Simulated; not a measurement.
Data sheet: CsHgCl3 (DFT)

CsHgCl₃:
```cif
data_Cl3CsHg
_chemical_formula_sum 'Cs1 Hg1 Cl3'
_space_group_name_H-M_alt 'P 1'
_space_group_IT_number 1
_cell_length_a 5.32488
_cell_length_b 5.32488
_cell_length_c 5.32488
_cell_angle_alpha 90.000
_cell_angle_beta 90.000
_cell_angle_gamma 90.000
loop_
_space_group_symop_operation_xyz
  'x, y, z'
loop_
_atom_site_label
_atom_site_type_symbol
_atom_site_fract_x
_atom_site_fract_y
_atom_site_fract_z
_atom_site_occupancy
Cs1 Cs 0.00000 0.00000 0.00000 1
Hg1 Hg 0.50000 0.50000 0.50000 1
Cl1 Cl 0.00000 0.50000 0.50000 1
Cl2 Cl 0.50000 0.00000 0.50000 1
Cl3 Cl 0.50000 0.50000 0.00000 1
```

Space group Pm-3m (No. 221), cubic perovskite; conventional cell a = 5.3249 Å, b = 5.3249 Å, c = 5.3249 Å, α = 90.00°, β = 90.00°, γ = 90.00°.

Method: r²SCAN in a plane-wave PAW code. Geometry: relaxed at this level of theory. Other levels are named where they apply.

Cell and energy:

```
Item                                                            Value
-----------------------------------------------------  --------------
Volume per atom                                              30.20 Å³
Density                                                    4.84 g/cm³
Formation energy from the elements (no fitted shifts)  -1359 meV/atom
```

Electronic structure:

```
Property                                                                                                    Value
------------------------------------  ---------------------------------------------------------------------------
Electronic character                  no gap, with almost no states at the Fermi level (zero-gap or semimetallic)
Density of states at the Fermi level                                 0.01 states/eV per atom (mean over ±0.08 eV)
HSE06 gap on the r²SCAN cell              0.51 eV (a hybrid on a coarse mesh can open a false gap in a semimetal)
Gap with spin–orbit coupling                                                                      none (metallic)
```

Mechanics:

```
Quantity                               Value
----------------------------------  --------
Bulk modulus (Birch–Murnaghan fit)  33.9 GPa
Pressure derivative B′                   5.1
```

Charges:

```
Item                                   Result
-------------  ------------------------------
Bader charges  Cs +0.89, Hg +0.96, Cl -0.62 e
```

Measured values beside these (the calculation is for a static lattice, so differences also hold thermal and zero-point effects unless the basis says static lattice):

```tsv
quantity	measured	r²SCAN	basis and source
a (Å)	5.410	5.325	temperature not stated; as given in Roberto L. Moreira, Anderson Dias, Journal of Physics and Chemistry of Solids (2007), arXiv:cond-mat/0703451
```

The workflow started from an entry of the Crystallography Open Database (COD), which files this formula under 2 space groups. Whether it is the stable phase at ambient conditions was not checked. The r²SCAN relaxation kept the symmetry of its start; its stability against distortions is not shown here. The references are the lowest solids computed at this level, not always the standard phases (solids in place of the gases). Spin–orbit coupling is left out wherever it is not named.

Potentials: the later of the program's two PAW sets.
